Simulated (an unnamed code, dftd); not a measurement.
System: C₂H₅N, charge 0, singlet. C2H5N (SMILES C1CN1).
B3LYP-D3(BJ)/def2-TZVP minimum from the unnamed code:
```
C
H 1 1.0830
H 1 1.0841 2 114.71
N 1 1.4686 2 114.80 3 142.73
H 4 1.0144 1 110.39 2 -146.03
C 4 1.4686 5 110.39 1 65.01
H 6 1.0830 4 114.80 5 146.03
H 6 1.0841 7 114.71 4 142.73
```

Property: enthalpy of formation at 298 K (by atomisation, with harmonic B3LYP-D3(BJ) thermal terms and the atoms' measured values of the G2/97 table; no spin-orbit terms), in kcal/mol. Radicals and triplets start from unrestricted determinants; spin-orbit coupling is neglected. Cores are frozen in correlated methods. Rows without X2C or -DK are non-relativistic. CBS(X,Y): correlation extrapolated as X^-3, Hartree-Fock from the larger set (Q,5: extrapolated as (X+1)exp(-9√X)). A bracket is a step between two methods taken in the basis named. Functionals run without relativity, which enters their misses. Double hybrids freeze cores in their MP2 part. 'core' is core correlation in cc-pwCVTZ, 'X2C' scalar relativity in cc-pVTZ-DK, both at CCSD(T). For partners of very few electrons the exact lower level stands in for a higher one.

Measured: 30.2 kcal/mol, 126.4 kJ/mol (G2/97 table in ASE (Curtiss et al.)); atomic spin-orbit terms, which the calculations lack, would raise the computed values.

Task: Rank these levels by their absolute error against that value, smallest first: B3LYP-D3(BJ)/def2-TZVPD (unnamed code + dftd3); MP2/CBS(cc-pVQZ,cc-pV5Z) (unnamed code); PBE/def2-TZVPD (unnamed code); CCSD(T)/CBS(cc-pVQZ,cc-pV5Z) + [CCSDT(Q) - CCSD(T)]/cc-pVDZ + core + X2C (unnamed code); CCSDT(Q)/cc-pVDZ (unnamed code).

Result: CCSD(T)/CBS(cc-pVQZ,cc-pV5Z) + [CCSDT(Q) - CCSD(T)]/cc-pVDZ + core + X2C (30.0 kcal/mol, error -0.2), B3LYP-D3(BJ)/def2-TZVPD (28.3 kcal/mol, error -1.9), MP2/CBS(cc-pVQZ,cc-pV5Z) (21.3 kcal/mol, error -8.9), PBE/def2-TZVPD (11.4 kcal/mol, error -18.8), CCSDT(Q)/cc-pVDZ (90.7 kcal/mol, error 60.5)
